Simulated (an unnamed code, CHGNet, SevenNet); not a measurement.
## Ladder of methods for the TO(Γ) frequency of zinc-blende InSb

Reference value: 180 cm⁻¹ (measured, room temperature, no zero-point or thermal correction, sources range from 180 to 185; as tabulated in arXiv:1704.04770).

| level (code) | value (cm⁻¹) | cell (Å³/atom) | difference (%) |
|---|---|---|---|
| CHGNet 0.3.0 (CHGNet) | 90 | 36.65 | -50 |
| CHGNet-r²SCAN (CHGNet) | 61 | 35.30 | -66 |
| SevenNet-l3i5 (SevenNet) | 154 | 36.67 | -14.4 |
| LDA (unnamed code) | 179 | 33.54 | -0.6 |
| PBE (unnamed code) | 165 | 36.51 | -8.3 |
| PBEsol (unnamed code) | 174 | 34.63 | -3.3 |

Nearest, and too close to rank with a margin of 3.0 % (twice that across the reference) picked here for doubts on the reference and the settings, and for temperature and zero-point motion: LDA (-0.6 %), PBEsol (-3.3 %). CHGNet-r²SCAN (-66 %) misses by most. Within 5 %: LDA, PBEsol.

The reference has no zero-point or thermal correction, while the calculations are for a static lattice, so the differences are not the levels' errors alone.  LDA, PBE, PBEsol: the solid has no gap at this level, which affects its response. With CHGNet 0.3.0 and CHGNet-r²SCAN, the zinc-blende lattice has imaginary phonon frequencies away from Γ, so it is dynamically unstable at these two levels. Each level is taken at its own relaxed cell. The unnamed code's density-functional and Hartree–Fock values are scalar-relativistic unless marked +SOC, with PAW data made under PBE.

Machine-learned potentials (CHGNet 0.3.0, CHGNet-r²SCAN, SevenNet-l3i5) are trained on DFT data, which may include these solids.

Differences are worked out from the printed values.

The unnamed code is a quantum-chemistry and plane-wave program.
